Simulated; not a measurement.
# 2H WS2

The numbers are results of HSE06 (PAW), not measurements.

Settings: plane-wave cutoff 500 eV, 12×12×2 k mesh (along the axes of the cell as run), gaussian smearing 0.02 eV, no spin polarisation, scalar-relativistic PAW data made under PBE.

Cell (relaxed with r²SCAN):

```xyz
6
Lattice="3.1816 0.0000 0.0000 -1.5908 2.7554 0.0000 0.0000 0.0000 13.0668" Properties=species:S:1:pos:R:3 pbc="T T T"
W      0.0000     1.8369     3.2667
W      1.5908     0.9185     9.8001
S      0.0000     1.8369     8.2406
S      1.5908     0.9185     4.8262
S      1.5908     0.9185     1.7072
S      0.0000     1.8369    11.3596
```

| Quantity | Value |
|---|---|
| band gap | 1.76 eV (on the SCF k mesh) |

Measured, for comparison: band gap 1.35 eV (room temperature, not corrected to a static lattice, bulk 2H; as tabulated in Bastos et al. (2019), arXiv:1903.08112).

Note: the cell comes from a level without a dispersion term, which matters for the spacing of layers, chains or molecules; cell and atoms aren't relaxed at this level (largest force component 0.24 eV/Å, pressure -2.3 GPa); the cell has widely spaced layers and the level no dispersion term, so the layers stand too far apart here, which by itself widens the indirect gap of the bulk; the difference from the measured gap isn't due to the functional alone.

Spin–orbit coupling is not included.

The computed numbers hold no vibrational or temperature effects.
